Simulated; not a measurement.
Screening note. The pitch of a micro-beam scales with √(E/ρ), and the ratio of shear to bulk modulus hints at brittleness.

The reference row is diamond. A doubly clamped beam 5 μm long and 500 nm thick, first flexural mode, no residual stress.

Computed with a plane-wave PAW program. K, G: r²SCAN, elastic tensor, Hill average; density, volume per atom: r²SCAN, relaxed cell.

Runs started from generated or typed cells of the structure named: TiB2; AlN; diamond; WC. YN started from a generated cinnabar-type cell and relaxed to rock salt. Of the phases: diamond is metastable against graphite at zero pressure. Magnetic states: MnSi ferromagnetic, the lowest of the collinear orders tried. Functionals of the SCAN family are commonly reported to give itinerant 3d magnets too large moments and volumes. Spin–orbit coupling is left out unless named.

Working rules: Pugh ratio k = G/K (over about 0.57 points to brittle, under it to ductile behaviour); E = 9KG/(3K + G); bar speed = √(E/ρ); f = 1.028 √(E/ρ) t/L², in MHz for km/s, nm and μm.

| crystal | K (GPa) | G (GPa) | density (g/cm³) | V (Å³/atom) | measured K (GPa) | measured G (GPa) | k = G/K | E (GPa) | bar speed (km/s) | beam frequency (MHz) |
|---|---|---|---|---|---|---|---|---|---|---|
| TiB2 (P6/mmm) | 260 | 269 | 4.52 | 8.51 | – | – | 1.03 | 600 | 11.52 | 344 |
| YN (rock salt) | 170 | 129 | 5.83 | 14.67 | – | – | 0.76 | 308.9 | 7.28 | 150 |
| AlN (wurtzite) | 211 | 133 | 3.27 | 10.40 | 211 | 133 | 0.63 | 330 | 10.05 | 207 |
| diamond, reference | 451 | 549 | 3.54 | 5.64 | 442 | 534 | 1.22 | 1172 | 18.20 | 374 |
| MnSi (P2₁3) | 179 | 105 | 5.83 | 11.82 | – | – | 0.59 | 263.5 | 6.72 | 138 |
| WC (P-6m2) | 403 | 298 | 15.61 | 10.41 | – | – | 0.74 | 717.2 | 6.78 | 139 |
| Mo3Si (Pm-3n) | 265 | 141 | 9.01 | 14.55 | – | – | 0.53 | 359.3 | 6.31 | 130 |
| RuSi (P2₁3) | 222 | 114 | 8.24 | 13.02 | – | – | 0.51 | 292.0 | 5.95 | 122 |

**Question.** One entry in the column «beam frequency (MHz)» was worked out wrongly. Which, and what should it be?

**Answer.** The row of TiB2 shows 344. From its own inputs, f = 1.028 × 11.52 × 500/5² = 237 MHz. The other rows agree with the rules.

With the correction: In order of beam frequency, highest first: diamond (374 ± 7.4), TiB2 (237 ± 4.8), AlN (207 ± 4.5), YN (150 ± 3.2), WC (139 ± 3.0) ≈ MnSi (138 ± 3.0), Mo3Si (130 ± 2.9), RuSi (122 ± 2.7). The ± follows from allowances picked for this note (K 5 %, G 5 %, density 1 %), carried to first order and added in quadrature; ≈ joins neighbours closer than their two ± added in quadrature. On this figure 0 of 7 candidates do clearly better than the reference.

K, computed minus measured: AlN 0 %, diamond +2 %. G, computed minus measured: AlN 0 %, diamond +3 %.

Polycrystal averages of solids that hold B, C, N, O or Si, with a universal anisotropy index under 0.8. Film stress and anchors shift real frequencies, and Pugh's ratio is a rule of thumb. Where several phases of a formula are at hand, those over 0.1 eV/atom above the lowest were not drawn (by r²SCAN where it compared them, else by the largest value; a layered or molecular lowest phase counts only with a dispersion term); other phases could lie lower still. Rows are perfect crystals in the structures named, stable or not; films, defects and interfaces will differ. The rows are a sample and no shortlist: familiar crystals first, some related and some not, whatever their agreement with measurement; tables with many equal figures were not kept. Limits of the draw: G over 60 GPa and over half of K, three elements at most and B, C, N, O or Si among them, no carbonates, anisotropy index under 0.8; for moduli and speeds, an anisotropy index under 2.5, no layered crystals; no unfamiliar magnets, and cubic perovskites only if shown or known to be stable. As a rule kept out of such tables: 4f compounds, open-shell compounds run without a Hubbard term, cells found unstable in the tests at hand, cells close to a higher symmetry, and runs set to a pressure or over 12 % in volume from the crystal's fullest run. A dash marks a value that is not given here.

A measured value of the kinds listed is shown where the reference table holds a checked lead value of that kind for the structure, not marked there as doubtful, approximate or recalled, whatever its agreement with ours; values from the Materials Project, the COD, web pages and sources after 2024 are not used, and direct gaps only where our runs find the gap direct. Sources of the measured entries: AlN K (temperature not stated), diamond G (temperature not stated), as given in Toher et al. 2017, arXiv:1611.05714. AlN G (Hill average of measured single-crystal constants; temperature not stated), as given in arXiv:1811.08464. diamond K (from single-crystal Cij; temperature not stated), as given in Råsander et al. 2015, arXiv:1505.02379. Differences from them hold thermal and zero-point effects unless the basis says static lattice.
